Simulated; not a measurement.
Cubic perovskite BaSnO3: LDA at its full settings (plane-wave cutoff 520 eV, 8×8×8 k mesh, Fermi–Dirac smearing 0.01 eV, scalar-relativistic PAW data made under PBE) and at cheaper ones, in a cell of 5 atoms with Γ-centred meshes.

| level and setting | lattice parameter a (Å) | bulk modulus B0 (GPa) |
|---|---|---|
| LDA | 4.083 | 166 |
| LDA (Γ point alone) | 4.071 | 185 |
| LDA (2×2×2 k mesh) | 4.083 | 172 |
| LDA (4×4×4 k mesh) | 4.083 | 166 |

Largest shifts from the full settings: lattice constant a -0.29 % (LDA (Γ point alone)), against a difference of -0.80 % of the full result from the reference 4.116 Å (measured, temperature not stated, no zero-point or thermal correction; as tabulated in Lee et al. (2017), arXiv:1707.09778); bulk modulus from 166 to 185 GPa (LDA (Γ point alone)).

The full settings aren't shown to be converged themselves.

The program's density-functional and Hartree–Fock values are scalar-relativistic unless marked +SOC, with PAW data made under PBE.

Run with cheap settings on purpose, which may leave them unconverged: LDA (2×2×2 k mesh), LDA (4×4×4 k mesh), LDA (Γ point alone).

The program is an electronic-structure code.
